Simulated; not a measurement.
# InAgTe2: computed property card

InAgTe2 (chalcopyrite, I-42d), a = b = 6.532 Å, c = 12.828 Å, α = β = γ = 90.00°; the cell used has 8 atoms.

Space group I-42d (No. 122), chalcopyrite; conventional cell a = b = 6.5325 Å, c = 12.8280 Å, α = β = γ = 90.00°.

Method: plane-wave PAW HSE06. Structure relaxed to zero pressure with the same functional. Other levels are named where they apply.

Cell and energy:

```json
{
  "volume_per_atom": "34.21 Å³",
  "density": "5.80 g/cm³"
}
```

Electronic structure:

```json
{
 "band_gap": "0.98 eV (direct)",
 "valence_band_maximum": "at Γ",
 "conduction_band_minimum": "at Γ"
}
```

Measured values beside these (the calculation is for a static lattice, so differences also hold thermal and zero-point effects unless the basis says static lattice):

```tsv
quantity	measured	HSE06	basis and source
gap (eV)	1.04	0.98 (no spin–orbit coupling)	direct or pseudo-direct at Γ; temperature not stated; as given in Arghya Ghosh, Subrata Jana, Dimple Rani et al., Physical review. B. (2024), arXiv:2401.16805
```

The cell was relaxed with HSE06 under the symmetry of its start. The run is not spin-polarised. The hybrid was solved on a coarse mesh, the path and, where they were found, the r²SCAN edge points; its band edges are the extreme levels among these. Scalar-relativistic: spin–orbit coupling is off unless named, which matters more the heavier the elements.

Potentials: the later of the program's two PAW sets.
